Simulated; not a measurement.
**BSiH₂ (doublet): one geometry, many settings**

Aim: run BSiH₂ (doublet) at one geometry under a spread of methods and options, and see what each costs and gives.

The runs use an electronic-structure code, Gaussian basis; the settings change from run to run.

23 further runs of the same task are left out: 12 that didn't finish, 11 set aside as unsound or not needed.

### Step 1. What is computed

The geometry is a PBE0/def2-TZVP stationary point (not a proven minimum) of the parent state, kept for this charge and spin.

4 atoms, charge 0, spin multiplicity 2.

Atoms are counted from 1 here; the program's logs count them from 0.

Bond lengths: Si1–B2 1.993 Å, B2–H3 1.191 Å, B2–H4 1.191 Å. Angles: Si1–B2–H3 115.4°, Si1–B2–H4 115.4°, H3–B2–H4 129.2°.

### Step 2. CCSDT on ROHF/6-31G

Input file in.yaml:

```yaml
crystal:
  periodic: [false, false, false]
  atoms:
    - {symbol: Si, position_ang: [0.000000, 0.000000, 0.649966]}
    - {symbol: B, position_ang: [0.000000, 0.000000, -1.342837]}
    - {symbol: H, position_ang: [0.000000, -1.075954, -1.853888]}
    - {symbol: H, position_ang: [0.000000, 1.075954, -1.853888]}
basis:
  gaussian: {orbitals: 6-31G}
magnetization: {spin_polarized: false, initial_magnetization: 1}
correlation: {method: ccsdt, electrons: all, diis_vectors: 4}
```

Command:

```sh
$ dft run in.yaml --threads 1 --pin off --events-out ev --progress --plain --max-ram 2393MiB
```

The log of the run, cut to the lines that bear on the results:

```text
Functional definition: HF
  name "HF"
  cite "Fock, Z. Phys. 61, 126 (1930) doi:10.1007/BF01340294"
  parent pbe
[...]
565 factors; integrals over basis functions are off by at most 1.9e-7 eV
[...]
mean field -8561.70154566 eV, -314.6367284733 hartree, gradient 6.8e-6 eV, S^2 0.750000; 10 other end points of the search recorded, 0 dependent functions left out
[...]
determinant -8561.70154566 eV, -314.6367284733 hartree, with singles and doubles -8564.80312651 eV, -314.7507094672 hartree
determinant -8560.79509256 eV, -314.6034169362 hartree, with singles and doubles -8563.68296269 eV, -314.7095442060 hartree
determinant -8560.19185173 eV, -314.5812482446 hartree, with singles and doubles -8563.71784089 eV, -314.7108259564 hartree
reference -8561.70154566 eV, -314.6367284733 hartree; 11, 10 occupied and 15, 16 virtual orbitals, 565 factors
second order -2.37138176 eV of doubles, -0.01106083 eV of singles
cycle   1  -2.83883835 eV  change   -4.6e-1 eV  update   7.5e-2
[...]
cycle  15  -3.19315425 eV  change    1.0e-6 eV  update   1.1e-6
Total energy: -8564.89469991 eV, -314.7540747274 hartree
```

Wall time 8.5 s (1 thread of Intel Xeon Platinum 8375C at 2.90GHz, shared host).

From the report: correlation -3.1932 eV; T1 0.018; largest double amplitude 0.08.

### Step 3. CCSD(T) on UHF/6-31G

in.yaml: that of step 2 with these lines changed.

```diff
@@ -9,3 +9,4 @@
   gaussian: {orbitals: 6-31G}
-magnetization: {spin_polarized: false, initial_magnetization: 1}
-correlation: {method: ccsdt, electrons: all, diis_vectors: 4}
+magnetization: {spin_polarized: true, initial_magnetization: 1}
+correlation: {method: ccsd_t, electrons: outside_noble_gas, diis_vectors: 12}
+accuracy: high
```

Same command.

The log of the run, cut to the lines that bear on the results:

```text
Functional definition: HF
  name "HF"
  cite "Fock, Z. Phys. 61, 126 (1930) doi:10.1007/BF01340294"
  parent pbe
[...]
594 factors; integrals over basis functions are off by at most 3.5e-9 eV
[...]
mean field -8561.72024736 eV, -314.6374157481 hartree, gradient 2.5e-8 eV, S^2 0.780332; 18 other end points of the search recorded, 0 dependent functions left out
determinant -8561.72024736 eV, -314.6374157481 hartree, with singles and doubles -8564.67087635 eV, -314.7458493634 hartree
determinant -8560.81957485 eV, -314.6043166439 hartree, with singles and doubles -8563.55691547 eV, -314.7049120560 hartree
determinant -8560.32538835 eV, -314.5861556250 hartree, with singles and doubles -8563.59538783 eV, -314.7063258894 hartree
determinant -8560.31286469 eV, -314.5856953889 hartree, with singles and doubles -8563.31238576 eV, -314.6959257551 hartree
[...]
determinant -8561.71991476 eV, -314.6374035253 hartree, with singles and doubles -8564.67572013 eV, -314.7460273692 hartree
determinant -8561.72024736 eV, -314.6374157481 hartree, with singles and doubles -8564.67538204 eV, -314.7460149446 hartree
determinant -8561.71991476 eV, -314.6374035253 hartree, with singles and doubles -8564.67571646 eV, -314.7460272343 hartree
6 core orbitals not correlated: weight in the atoms' cores, before any rotation towards them, 1.000 or more for the frozen orbitals, at most 0.000 for the correlated occupied ones
reference -8561.71991476 eV, -314.6374035253 hartree; 5, 4 occupied and 15, 16 virtual orbitals, 594 factors
second order -2.22817995 eV of doubles, -0.00000000 eV of singles
cycle   1  -2.95580251 eV  change   -8.1e-7 eV  update   1.5e-6
[...]
cycle  12  -2.95580365 eV  change   3.2e-10 eV  update  6.3e-10
perturbative correction -0.06726122 eV, -0.0024718042 hartree
Total energy: -8564.74297963 eV, -314.7484991102 hartree
```

It took 2.6 s on 1 thread of Intel Xeon Platinum 8375C at 2.90GHz, shared host.

From the report: ⟨S²⟩ of the determinant 0.753 (pure doublet: 0.75); correlation -3.0231 eV; T1 0.027; largest double amplitude 0.07.

### Step 4. BCCD(T) on ROHF/6-31G*

in.yaml: that of step 3 with these lines changed.

```diff
@@ -8,5 +8,4 @@
 basis:
-  gaussian: {orbitals: 6-31G}
-magnetization: {spin_polarized: true, initial_magnetization: 1}
-correlation: {method: ccsd_t, electrons: outside_noble_gas, diis_vectors: 12}
-accuracy: high
+  gaussian: {orbitals: "6-31G*"}
+magnetization: {spin_polarized: false, initial_magnetization: 1}
+correlation: {method: bccd_t, electrons: outside_noble_gas}
```

The command is unchanged.

The log of the run, cut to the lines that bear on the results:

```text
Functional definition: HF
  name "HF"
  cite "Fock, Z. Phys. 61, 126 (1930) doi:10.1007/BF01340294"
  parent pbe
[...]
370 factors; integrals over basis functions are off by at most 9.6e-4 eV
[...]
mean field -8562.31078853 eV, -314.6591177358 hartree, gradient 7.9e-6 eV, S^2 0.750000; 10 other end points of the search recorded, 0 dependent functions left out
[...]
determinant -8562.31078853 eV, -314.6591177358 hartree, with singles and doubles -8566.77560593 eV, -314.8231967488 hartree
determinant -8561.41779118 eV, -314.6263006883 hartree, with singles and doubles -8565.74251346 eV, -314.7852313009 hartree
determinant -8560.68832426 eV, -314.5994932735 hartree, with singles and doubles -8565.53024542 eV, -314.7774305941 hartree
6 core orbitals not correlated: weight in the atoms' cores, before any rotation towards them, 1.000 or more for the frozen orbitals, at most 0.000 for the correlated occupied ones
reference -8562.31078853 eV, -314.6591177358 hartree; 5, 4 occupied and 27, 28 virtual orbitals, 370 factors
second order -3.52446370 eV of doubles, -0.03849423 eV of singles
cycle   1  -4.46026061 eV  change    4.6e-3 eV  update   8.4e-3
[...]
cycle   9  -4.45530590 eV  change   -1.5e-7 eV  update   3.3e-6
perturbative correction -0.14654942 eV, -0.0053855917 hartree
Total energy: -8566.91264384 eV, -314.8282327992 hartree
```

Run time: 2.8 s. Hardware: 1 thread of Intel Xeon Platinum 8375C at 2.90GHz, shared host.

From the report: correlation -4.6019 eV; largest double amplitude 0.07.

### Step 5. CCSD(T) on UHF/def2-SVPD

in.yaml: that of step 4 with these lines changed.

```diff
@@ -8,4 +8,6 @@
 basis:
-  gaussian: {orbitals: "6-31G*"}
-magnetization: {spin_polarized: false, initial_magnetization: 1}
-correlation: {method: bccd_t, electrons: outside_noble_gas}
+  gaussian: {orbitals: def2-SVPD}
+magnetization: {spin_polarized: true, initial_magnetization: 1}
+correlation: {method: ccsd_t, electrons: outside_noble_gas}
+scf: {lower_state_search: light}
+output: {forces: true}
```

Launched as before.

The log of the run, cut to the lines that bear on the results:

```text
Functional definition: HF
  name "HF"
  cite "Fock, Z. Phys. 61, 126 (1930) doi:10.1007/BF01340294"
  parent pbe
[...]
589 factors; integrals over basis functions are off by at most 1.0e-3 eV
[...]
mean field -8559.85053801 eV, -314.5687051970 hartree, gradient 5.7e-6 eV, S^2 0.954477; 18 other end points of the search recorded, 0 dependent functions left out
determinant -8559.85053801 eV, -314.5687051970 hartree, with singles and doubles -8564.92217039 eV, -314.7550842490 hartree
determinant -8558.91647939 eV, -314.5343791757 hartree, with singles and doubles -8563.88653202 eV, -314.7170252411 hartree
determinant -8558.57786604 eV, -314.5219353644 hartree, with singles and doubles -8563.35916850 eV, -314.6976449890 hartree
determinant -8558.43830222 eV, -314.5168064886 hartree, with singles and doubles -8563.22968809 eV, -314.6928866718 hartree
[...]
6 core orbitals not correlated: weight in the atoms' cores, before any rotation towards them, 1.000 or more for the frozen orbitals, at most 0.000 for the correlated occupied ones
reference -8559.83185658 eV, -314.5680186670 hartree; 5, 4 occupied and 49, 50 virtual orbitals, 589 factors
second order -4.06834771 eV of doubles, -0.00000000 eV of singles
cycle   1  -5.10175671 eV  change    4.0e-7 eV  update   2.4e-6
[...]
cycle   3  -5.10175540 eV  change    3.3e-7 eV  update   5.6e-7
perturbative correction -0.16357399 eV, -0.0060112331 hartree
[...]
Total energy: -8565.09718597 eV, -314.7615159530 hartree
Atom 0 at     0.000000     0.000000     0.649966 Å, force     0.000000    -0.000000    -0.443717 eV/Å
Atom 1 at     0.000000     0.000000    -1.342837 Å, force    -0.000000     0.000001     1.651582 eV/Å
Atom 2 at     0.000000    -1.075954    -1.853888 Å, force    -0.000000    -0.207125    -0.603932 eV/Å
Atom 3 at     0.000000     1.075954    -1.853888 Å, force     0.000000     0.207125    -0.603933 eV/Å
Dipole moment:     0.000000    -0.000000     0.103407 e Å
```

It took 18 s on 1 thread of Intel Xeon Platinum 8375C at 2.90GHz, shared host; peak memory 0.27 GiB.

From the report: ⟨S²⟩ of the determinant 0.763 (pure doublet: 0.75); correlation -5.2653 eV; T1 0.025; largest double amplitude 0.07.

### Step 6. All runs side by side

Where basis and cores are those of an earlier RCCSDTQ/6-31G run (-8564.7661 eV), and the state is the same kind, the miss against it is given.

```
                   level         correlated  functions  energy (eV)  from RCCSDTQ (meV)   time
     CCSDT on ROHF/6-31G                all         26   -8564.8947                      8.5 s
    CCSD(T) on UHF/6-31G  outside noble gas         26   -8564.7430                23.1  2.6 s
  BCCD(T) on ROHF/6-31G*  outside noble gas         38   -8566.9126                      2.8 s
CCSD(T) on UHF/def2-SVPD  outside noble gas         60   -8565.0972                       18 s
```

### Step 7. Outcome

| quantity | value |
| --- | --- |
| runs | 4 |
| quickest | CCSD(T) on UHF/6-31G, 2.6 s |
| slowest | CCSD(T) on UHF/def2-SVPD, 18 s |

In words: Total energies in different bases, with other cores or another treatment of relativity can't be set against each other. CCSD(T) on UHF/def2-SVPD took 7 times as long as CCSD(T) on UHF/6-31G; the jobs differ in more than the method.
